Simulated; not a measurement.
Bi, first-principles data

Bi:
```yaml
crystal:
  lattice:
    - [2.24652, 1.29703, 3.83263]
    - [-2.24652, 1.29703, 3.83263]
    - [0.00000, -2.59405, 3.83263]
  atoms:
    - { symbol: Bi, position: [0.23717, 0.23717, 0.23717] }
    - { symbol: Bi, position: [0.76283, 0.76283, 0.76283] }
```

Space group R-3m (No. 166), A7 (α-As type); conventional cell a = b = 4.4930 Å, c = 11.4979 Å, α = β = 90.00°, γ = 120.00°.

Method: DFT-LDA with PAW potentials. Structure relaxed to zero pressure with the same functional. Other levels are named where they apply.

Cell and energy:

| Quantity | Result |
|---|---|
| Volume per atom | 33.50 Å³ |
| Density | 10.36 g/cm³ |

Electronic structure:

| Quantity | Value |
|---|---|
| Electronic character | no gap, with almost no states at the Fermi level (zero-gap or semimetallic) |
| Density of states at the Fermi level | 0.02 states/eV per atom (mean over ±0.08 eV) |

Mechanics:

| Property | Value |
|---|---|
| Bulk modulus (Birch–Murnaghan fit) | 41.3 GPa |
| Pressure derivative B′ | 6.6 |
| Elastic constants (relaxed ions, GPa) | C11 = 77.9, C12 = 33.6, C13 = 30.4, C14 = -7.2, C33 = 47.0, C44 = 12.8 |
| Mechanical stability | stable (all eigenvalues of C positive) |
| Hill bulk and shear moduli | 42.0 and 15.0 GPa |
| Young's modulus | 40.1 GPa |
| Poisson's ratio | 0.34 |
| Debye temperature from the elastic constants | 125 K |

Measured values beside these (the calculation is for a static lattice, so differences also hold thermal and zero-point effects unless the basis says static lattice):

| quantity | measured | LDA | basis and source |
|---|---|---|---|
| V (Å³/atom) | 35.13 | 33.50 | static lattice; 0 K; as given in K. Lejaeghere, V. Van Speybroeck, G. Van Oost et al., Critical reviews in solid state and materials sciences (2013), arXiv:1204.2733 |
| B₀ (GPa) | 32.1 | 41.3 | static lattice; 0 K; as given in K. Lejaeghere, V. Van Speybroeck, G. Van Oost et al., Critical reviews in solid state and materials sciences (2013), arXiv:1204.2733 |
| C11 (GPa) | 69.3 | 77.9 | 0 K or low temperature; 4 K; as given in B. Arnaud, S. Lebègue, G. Raffy, Physical review. B. (2016), arXiv:1602.08959 |
| C12 (GPa) | 24.5 | 33.6 | 0 K or low temperature; 4 K; as given in B. Arnaud, S. Lebègue, G. Raffy, Physical review. B. (2016), arXiv:1602.08959 |
| C13 (GPa) | 25.4 | 30.4 | 0 K or low temperature; 4 K; as given in B. Arnaud, S. Lebègue, G. Raffy, Physical review. B. (2016), arXiv:1602.08959 |
| C33 (GPa) | 40.4 | 47.0 | 0 K or low temperature; 4 K; as given in B. Arnaud, S. Lebègue, G. Raffy, Physical review. B. (2016), arXiv:1602.08959 |
| C44 (GPa) | 13.5 | 12.8 | 0 K or low temperature; 4 K; as given in B. Arnaud, S. Lebègue, G. Raffy, Physical review. B. (2016), arXiv:1602.08959 |

The cell was relaxed with LDA under the symmetry of its start. As this level gives no gap, shear constants depend on the k-mesh and smearing (Fermi–Dirac, 0.1 eV here). Axis ratios of metals converge slowly with the k-mesh, so a and c are less sure than the volume. Spin–orbit coupling is left out wherever it is not named.

Potentials: the later of the program's two PAW sets.
